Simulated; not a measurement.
# SiH (doublet): wave-function methods side by side at distance Si1–H2 = 2.144 Å, cc-pVTZ, part 2 of 2

Gaussian basis; cc-pVTZ, core rule «outside noble gas», up to 5 orbitals frozen.

## (9) CASSCF and MRCISD+Q, 3 electrons in 3 orbitals

in.yaml reads:

```yaml
crystal:
  periodic: [false, false, false]
  atoms:
    - {symbol: Si, position_ang: [0.000000, 0.000000, 0.000000]}
    - {symbol: H, position_ang: [0.000000, 0.000000, 2.144000]}
basis:
  gaussian: {orbitals: cc-pVTZ}
magnetization: {spin_polarized: false, initial_magnetization: 1}
correlation: {method: fic_mrcisd_q, electrons: outside_noble_gas, active_space: {window: {electrons: 3, orbitals: 3}}}
```

Run with:

```sh
dft run in.yaml --threads 1 --pin off --events-out ev --progress --plain --max-ram 2393MiB
```

What it wrote (excerpt; [...] marks lines left out):

```text
Functional definition: HF
  name "HF"
  cite "Fock, Z. Phys. 61, 126 (1930) doi:10.1007/BF01340294"
  parent pbe
[...]
278 factors; integrals over basis functions are off by at most 1.1e-3 eV
[...]
mean field -7874.45452327 eV, -289.3808662333 hartree, gradient 8.1e-6 eV, S^2 0.750000; 2 other end points of the search recorded, 0 dependent functions left out
reference -7874.45452327 eV, -289.3808662333 hartree; 8, 7 occupied and 40, 41 virtual orbitals, 278 factors
state -7875.25788678 eV, -289.4103892977 hartree
contracted CI cycle   1: correlation 0.00000000 eV, 0.0000000000 hartree, residual 1.01e1 eV
contracted CI cycle   2: correlation -2.23544779 eV, -0.0821511909 hartree, residual 2.17e0 eV
contracted CI cycle   3: correlation -2.34357732 eV, -0.0861248780 hartree, residual 7.14e-1 eV
contracted CI cycle   4: correlation -2.35565234 eV, -0.0865686269 hartree, residual 3.03e-1 eV
[...]
contracted CI cycle   4: correlation -2.59994842 eV, -0.0955463421 hartree, residual 4.82e-1 eV
contracted CI cycle   5: correlation -2.60548379 eV, -0.0957497632 hartree, residual 1.93e-1 eV
contracted CI cycle   6: correlation -2.60636305 eV, -0.0957820753 hartree, residual 6.93e-2 eV
contracted CI cycle   7: correlation -2.60646423 eV, -0.0957857936 hartree, residual 2.32e-2 eV
contracted CI cycle   8: correlation -2.60647639 eV, -0.0957862405 hartree, residual 8.12e-3 eV
contracted CI cycle   9: correlation -2.60647823 eV, -0.0957863081 hartree, residual 3.35e-3 eV
contracted CI cycle  10: correlation -2.60647857 eV, -0.0957863207 hartree, residual 1.70e-3 eV
contracted CI cycle  11: correlation -2.60647866 eV, -0.0957863240 hartree, residual 8.48e-4 eV
state -7874.91280066 eV, -289.3977076166 hartree; corrected -7877.77716704 eV, -289.5029711396 hartree
state -7875.25788678 eV, -289.4103892977 hartree; corrected -7877.79613975 eV, -289.5036683738 hartree
Total energy: -7877.79613975 eV, -289.5036683738 hartree
```

It took 1.2 s on 1 thread of Arm Neoverse V2, shared host.

From the report: 5 determinants; active occupations 1.90, 1.00, 0.10.

## (10) CASSCF and NEVPT2, 3 electrons in 3 orbitals

in.yaml: that of step 9 with these lines changed.

```diff
@@ -8,2 +8,2 @@
 magnetization: {spin_polarized: false, initial_magnetization: 1}
-correlation: {method: fic_mrcisd_q, electrons: outside_noble_gas, active_space: {window: {electrons: 3, orbitals: 3}}}
+correlation: {method: sc_nevpt2, electrons: outside_noble_gas, active_space: {window: {electrons: 3, orbitals: 3}}}
```

Launched as before.

What it wrote (excerpt; [...] marks lines left out):

```text
Functional definition: HF
  name "HF"
  cite "Fock, Z. Phys. 61, 126 (1930) doi:10.1007/BF01340294"
  parent pbe
[...]
278 factors; integrals over basis functions are off by at most 1.1e-3 eV
[...]
mean field -7874.45452327 eV, -289.3808662333 hartree, gradient 8.1e-6 eV, S^2 0.750000; 2 other end points of the search recorded, 0 dependent functions left out
reference -7874.45452327 eV, -289.3808662333 hartree; 8, 7 occupied and 40, 41 virtual orbitals, 278 factors
state -7875.25788678 eV, -289.4103892977 hartree
state -7875.25788678 eV, -289.4103892977 hartree; corrected -7877.10426237 eV, -289.4782423492 hartree
state -7874.91280066 eV, -289.3977076166 hartree
state -7874.91280066 eV, -289.3977076166 hartree; corrected -7876.85927890 eV, -289.4692393726 hartree
state -7875.25788678 eV, -289.4103892977 hartree; corrected -7877.10426237 eV, -289.4782423492 hartree
Total energy: -7877.10426237 eV, -289.4782423492 hartree
```

It took 0.84 s on 1 thread of Arm Neoverse V2, shared host.

From the report: 5 determinants; active occupations 1.90, 1.00, 0.10.

## (11) CASSCF and MRCISD+Q, 5 electrons in 5 orbitals

in.yaml reads:

```yaml
crystal:
  periodic: [false, false, false]
  atoms:
    - {symbol: Si, position_ang: [0.000000, 0.000000, 0.000000]}
    - {symbol: H, position_ang: [0.000000, 0.000000, 2.144000]}
basis:
  gaussian: {orbitals: cc-pVTZ}
magnetization: {spin_polarized: false, initial_magnetization: 1}
correlation: {method: fic_mrcisd_q, electrons: outside_noble_gas, active_space: {window: {electrons: 5, orbitals: 5}, shells: [{species: H, l: s, shell: 1}, {species: Si, l: s, shell: 3}, {species: Si, l: p, shell: 3}]}}
```

The command is unchanged.

What it wrote (excerpt; [...] marks lines left out):

```text
Functional definition: HF
  name "HF"
  cite "Fock, Z. Phys. 61, 126 (1930) doi:10.1007/BF01340294"
  parent pbe
[...]
514 factors; integrals over basis functions are off by at most 1.9e-7 eV
[...]
mean field -7874.45452948 eV, -289.3808664616 hartree, gradient 3.7e-6 eV, S^2 0.750000; 2 other end points of the search recorded, 0 dependent functions left out
reference -7874.45452948 eV, -289.3808664616 hartree; 8, 7 occupied and 40, 41 virtual orbitals, 514 factors
state -7875.72966567 eV, -289.4277268522 hartree
contracted CI cycle   1: correlation 0.00000000 eV, 0.0000000000 hartree, residual 9.35e0 eV
contracted CI cycle   2: correlation -1.81722759 eV, -0.0667818821 hartree, residual 2.20e0 eV
contracted CI cycle   3: correlation -1.91185200 eV, -0.0702592652 hartree, residual 5.71e-1 eV
contracted CI cycle   4: correlation -1.91753717 eV, -0.0704681912 hartree, residual 1.70e-1 eV
contracted CI cycle   5: correlation -1.91797279 eV, -0.0704842001 hartree, residual 4.94e-2 eV
contracted CI cycle   6: correlation -1.91800904 eV, -0.0704855322 hartree, residual 1.37e-2 eV
contracted CI cycle   7: correlation -1.91801182 eV, -0.0704856341 hartree, residual 3.56e-3 eV
contracted CI cycle   8: correlation -1.91801200 eV, -0.0704856411 hartree, residual 9.11e-4 eV
state -7875.72966567 eV, -289.4277268522 hartree; corrected -7877.75701882 eV, -289.5022307061 hartree
Total energy: -7877.75701882 eV, -289.5022307061 hartree
Checks for a lower state left out: starts, orbital_swaps
```

Run time: 0.63 s. Hardware: 1 thread of Arm Neoverse V2, shared host.

From the report: 24 determinants; active occupations 1.95, 1.89, 1.00, 0.10, 0.06.

## (12) CASSCF and NEVPT2, 5 electrons in 5 orbitals

in.yaml reads:

```yaml
crystal:
  periodic: [false, false, false]
  atoms:
    - {symbol: Si, position_ang: [0.000000, 0.000000, 0.000000]}
    - {symbol: H, position_ang: [0.000000, 0.000000, 2.144000]}
basis:
  gaussian: {orbitals: cc-pVTZ}
magnetization: {spin_polarized: false, initial_magnetization: 1}
correlation: {method: sc_nevpt2, electrons: outside_noble_gas, active_space: {window: {electrons: 5, orbitals: 5}, shells: [{species: H, l: s, shell: 1}, {species: Si, l: s, shell: 3}, {species: Si, l: p, shell: 3}]}}
```

Launched as before.

What it wrote:

```text
Functional definition: HF
  name "HF"
  cite "Fock, Z. Phys. 61, 126 (1930) doi:10.1007/BF01340294"
  parent pbe
  exchange = exact_x
  correlation = 0
514 factors; integrals over basis functions are off by at most 1.9e-7 eV
mean field evaluation 1: about -7873.9294 eV, gradient 7.5e0 eV
mean field evaluation 2: about -7873.9298 eV, gradient 7.5e0 eV
mean field evaluation 4: about -7874.4500 eV, gradient 7.5e-1 eV
mean field evaluation 8: about -7874.4545 eV, gradient 5.4e-4 eV
mean field evaluation 16: about -7874.4545 eV, gradient 6.9e-7 eV
mean field -7874.45452948 eV, -289.3808664616 hartree, gradient 3.7e-6 eV, S^2 0.750000; 2 other end points of the search recorded, 0 dependent functions left out
reference -7874.45452948 eV, -289.3808664616 hartree; 8, 7 occupied and 40, 41 virtual orbitals, 514 factors
state -7875.72966567 eV, -289.4277268522 hartree
state -7875.72966567 eV, -289.4277268522 hartree; corrected -7877.19628940 eV, -289.4816242800 hartree
Total energy: -7877.19628940 eV, -289.4816242800 hartree
Checks for a lower state left out: starts, orbital_swaps
```

Wall time 0.36 s (1 thread of Arm Neoverse V2, shared host).

From the report: 24 determinants; active occupations 1.95, 1.89, 1.00, 0.10, 0.06.

## (13) Full CI

in.yaml reads:

```yaml
crystal:
  periodic: [false, false, false]
  atoms:
    - {symbol: Si, position_ang: [0.000000, 0.000000, 0.000000]}
    - {symbol: H, position_ang: [0.000000, 0.000000, 2.144000]}
basis:
  gaussian: {orbitals: cc-pVTZ}
magnetization: {spin_polarized: false, initial_magnetization: 1}
correlation: {method: fci, electrons: outside_noble_gas}
```

Launched as before.

What it wrote (excerpt; [...] marks lines left out):

```text
Functional definition: HF
  name "HF"
  cite "Fock, Z. Phys. 61, 126 (1930) doi:10.1007/BF01340294"
  parent pbe
[...]
514 factors; integrals over basis functions are off by at most 1.9e-7 eV
[...]
mean field -7874.45452948 eV, -289.3808664616 hartree, gradient 3.7e-6 eV, S^2 0.750000; 2 other end points of the search recorded, 0 dependent functions left out
[...]
5 core orbitals not correlated: weight in the atoms' cores, before any rotation towards them, 1.000 or more for the frozen orbitals, at most 0.000 for the correlated occupied ones
reference -7874.45452948 eV, -289.3808664616 hartree; 3, 2 occupied and 40, 41 virtual orbitals, 514 factors
state -7877.76200851 eV, -289.5024140740 hartree
Total energy: -7877.76200851 eV, -289.5024140740 hartree
```

Run time: 36 s. Hardware: 1 thread of Arm Neoverse V2, shared host; peak memory 0.42 GiB.

From the report: 2,785,730 determinants, symmetry B1.

## (14) Natural occupations

Natural occupations of the FCI state about the gap (report; correlated orbitals 1 to 10): 1.916, 1.857, 0.980, 0.109, 0.051, 0.016, 0.015, 0.011, 0.010, 0.007. The count of effectively unpaired electrons, Σ n²(2 − n)², is 1.15; a single determinant of this spin has 1.

## (15) Misses and costs

The yardstick is full CI for this spin, exact in this basis with these frozen cores. Rows without a time come out of other runs: HF, MP2 and CCSD of CCSD(T), CCSDT of CCSDT(Q), CASSCF and MRCISD of the multireference runs. The times of RCCSD(T), UCCSD(T) include forces.

Differences are taken before rounding.

```csv
method,energy from the lowest RHF (kcal/mol),from FCI (kcal/mol),time
RHF,0.00,+76.27,
UHF,-3.93,+72.35,
RMP2,-55.36,+20.92,
UMP2,-53.00,+23.27,
CISD,-70.05,+6.22,0.57 s
RCCSD,-72.74,+3.53,
UCCSD,-72.76,+3.51,
RCCSD(T),-75.46,+0.82,1.6 s
UCCSD(T),-75.38,+0.89,2.9 s
BCCD(T),-75.43,+0.84,1.1 s
RCCSDT,-76.16,+0.11,
UCCSDT,-76.18,+0.09,
RCCSDT(Q),-76.26,+0.02,9.5 s
UCCSDT(Q),-76.28,-0.01,11 s
CASSCF pair,-18.53,+57.75,
NEVPT2 pair,-61.10,+15.17,0.84 s
MRCISD pair,-72.90,+3.37,
MRCISD+Q pair,-77.06,-0.79,1.2 s
CASSCF valence,-29.41,+46.87,
NEVPT2 valence,-63.23,+13.05,0.36 s
MRCISD valence,-73.64,+2.64,
MRCISD+Q valence,-76.16,+0.12,0.63 s
FCI,-76.27,0,36 s
```

Among the levels timed on like hardware and quicker than the yardstick, those that no quicker one beats, quickest first: NEVPT2 valence (0.36 s, +13.05 kcal/mol); CISD (0.57 s, +6.22 kcal/mol); MRCISD+Q valence (0.63 s, +0.12 kcal/mol); RCCSDT(Q) (9.5 s, +0.02 kcal/mol); UCCSDT(Q) (11 s, -0.01 kcal/mol).

## (16) Summary of results

What follows sums up all 2 parts.

| quantity | value |
| --- | --- |
| FCI below the RHF energy | -3.3075 eV |
| RMP2 from FCI | +20.92 kcal/mol |
| UMP2 from FCI | +23.27 kcal/mol |
| RCCSD from FCI | +3.53 kcal/mol |
| RCCSD(T) from FCI | +0.82 kcal/mol |
| UCCSD(T) from FCI | +0.89 kcal/mol |
| RCCSDT(Q) from FCI | +0.02 kcal/mol |
| UCCSDT(Q) from FCI | -0.01 kcal/mol |
| NEVPT2 pair from FCI | +15.17 kcal/mol |
| MRCISD+Q pair from FCI | -0.79 kcal/mol |
| NEVPT2 valence from FCI | +13.05 kcal/mol |
| levels within 1 kcal/mol (43 meV) | RCCSD(T), UCCSD(T), BCCD(T), RCCSDT, UCCSDT, RCCSDT(Q), UCCSDT(Q), MRCISD+Q pair, MRCISD+Q valence |
| T1 diagnostic | 0.032 |
| effectively unpaired electrons | 1.15 |

In words: RCCSD(T) misses by +0.82 kcal/mol, 1.1 % of the correlation energy. MRCISD+Q pair falls below full CI: the +Q correction isn't variational, and the cores differ from full CI's. One determinant dominates. Of the multireference levels listed MRCISD+Q valence comes nearest in total energy (+0.12 kcal/mol), which doesn't show that its space is the better one. These misses are within one basis, not against nature; the frozen cores of restricted and unrestricted runs differ, which can shift their rows.

UCCSDT(Q) reaches 0.01 kcal/mol from the reference in 11 s, where FCI took 36 s; the quickest level in the cost chart, NEVPT2 valence, takes 0.36 s and misses by 13.05 kcal/mol.
